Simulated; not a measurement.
Q: Ge (diamond, space group No. 227) is relaxed with the unnamed program at the r²SCAN level (PAW). What lattice parameters of the conventional cell result?

A: a = 5.673 Å.

Q: Is it a metal or does it have a gap at this level?

A: A gap of 0.36 eV, direct.

Measured, for comparison: gap (eV) 0.79 [static lattice; as given in Anna Miglio, Véronique Brousseau-Couture, Emile Godbout et al., npj Computational Materials (2020), arXiv:2011.12765] against 0.36 (no spin–orbit coupling); a (Å) 5.644 [static lattice; 0 K; as given in Daniel Mejia-Rodriguez, S. B. Trickey, Physical review. B. (2018), arXiv:1807.09216] against 5.673. The calculation is for a static lattice.

Space group Fd-3m (diamond). Symmetry was held in the r²SCAN relaxation. Spin–orbit coupling is left out wherever it is not named.

Potentials: the later of the program's two PAW sets.
